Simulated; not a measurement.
InAs (zinc blende, space group No. 216), a = 6.087 Å, b = 6.087 Å, c = 6.087 Å, α = 90.00°, β = 90.00°, γ = 90.00°; the cell used has 2 atoms.

Relaxed with PBEsol.

Problem. Decompose the optical modes at the zone centre into irreducible representations, and say which are infrared and Raman allowed.

Solution. Point group -43m: Γ_opt = T2. Infrared: T2. Raman: T2.

Problem. Assign frequencies (DFPT, PBEsol in a plane-wave PAW code).

Solution. T2 209 cm⁻¹.

Space group F-43m (zinc blende). The cell was relaxed with PBEsol under the symmetry of its start. The measured gap is 0.44 eV (E0, Γ; static lattice; as given in arXiv:2302.06325), which this level misses. As this level gives no gap, phonon frequencies hold no LO–TO term and depend on the k-mesh and smearing (Fermi–Dirac, 0.1 eV here).

Potentials: the earlier of the program's two PAW sets. The files were generated under PBE; for other functionals the program regenerates the frozen cores, and for LDA and PBEsol the local potential too.
